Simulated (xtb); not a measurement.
Job for xtb: GFN1-xTB on CCl, 2S+1 = 2, a spin state set in the input, which need not be the lowest, a point of a bond scan (R = 1.651 Å).

```
$ xtb mol.xyz --gfn 1 --sp --chrg 0 --uhf 1
2

C      0.00000000     0.00000000     0.00000000
Cl     0.00000000     0.00000000     1.65131200
```

The head of its log:

```
[...]
           -------------------------------------------------
          |                Calculation Setup                |
           -------------------------------------------------



           -------------------------------------------------
          |                 G F N 1 - x T B                 |
           -------------------------------------------------

        Reference                      10.1021/acs.jctc.7b00118
      * Hamiltonian:
        H0-scaling (s, p, d)           1.850000    2.250000    2.000000
        zeta-weighting                 0.000000
      * Dispersion:
        s8                             2.400000
        a1                             0.630000
        a2                             5.000000
        s9                             0.000000
      * Repulsion:
        kExp                           1.500000
        rExp                           1.000000
      * Coulomb:
        alpha                          2.000000
        third order                    atomic
        anisotropic                    false
      * Halogen bond correction:
        rad-scale                      1.300000
        damping                        0.440000


          ...................................................
          :                      SETUP                      :
          :.................................................:
          :  # basis functions                  14          :
          :  # atomic orbitals                  13          :
          :  # shells                            5          :
          :  # electrons                        11          :
          :  # halogen bonds                     0          :
          :  max. iterations                   250          :
          :  Hamiltonian                  GFN1-xTB          :
          :  restarted?                      false          :
          :  GBSA solvation                  false          :
          :  PC potential                    false          :
          :  electronic temp.          300.0000000     K    :
          :  accuracy                    1.0000000          :
          :  -> integral cutoff          0.2500000E+02      :
          :  -> integral neglect         0.1000000E-07      :
          :  -> SCF convergence          0.1000000E-05 Eh   :
          :  -> wf. convergence          0.2000000E-04 e    :
          :  Broyden damping             0.4000000          :
          :  net charge                          0          :
          :  unpaired electrons                  1          :
          ...................................................

 iter      E             dE          RMSdq      gap      omega  full diag
   1     -6.1632982 -0.616330E+01  0.439E+00    0.00       0.0  T
   2     -6.1677891 -0.449088E-02  0.165E+00    0.00       1.0  T
```

Question: Predict the final total energy.

Answer: -6.1535 hartree.
